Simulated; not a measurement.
Results of r²SCAN (plane waves, PAW) for hcp Mg.

Settings: plane-wave cutoff 600 eV, 24×24×12 k mesh (along the axes of the cell as run), Fermi–Dirac smearing of a width set by the program, scalar-relativistic PAW data made under PBE.

Computed at the level's own relaxed cell.

Task: Predict the polycrystal shear modulus (Hill average), elastic constant C13, Young modulus, elastic constant C66, elastic constant C11, elastic constant C12, elastic constant C33 and elastic constant C44.

Result: 
polycrystal shear modulus (Hill average): 23.9 GPa
elastic constant C13: 20.3 GPa
Young modulus: 59.6 GPa
elastic constant C66: 23.1 GPa
elastic constant C11: 72.2 GPa
elastic constant C12: 26.0 GPa
elastic constant C33: 79.3 GPa
elastic constant C44: 22.2 GPa

Measured, for comparison: elastic constant C13 21.7 GPa, elastic constant C11 63.5 GPa, elastic constant C12 25.9 GPa, elastic constant C33 66.5 GPa, elastic constant C44 18.4 GPa (0 K, extrapolated to 0 K; zero-point effects included; as tabulated in Ibrahim et al. (2023), arXiv:2305.03577). Computed (rounded) less measured: elastic constant C13 -6 %, elastic constant C11 +14 %, elastic constant C12 +0.4 %, elastic constant C33 +19 %, elastic constant C44 +21 %.

Elastic constants are with the ions relaxed.

The computed numbers hold no vibrational or temperature effects.

It cost very roughly 14 core-minutes of CPU time.

The program is an electronic-structure code.
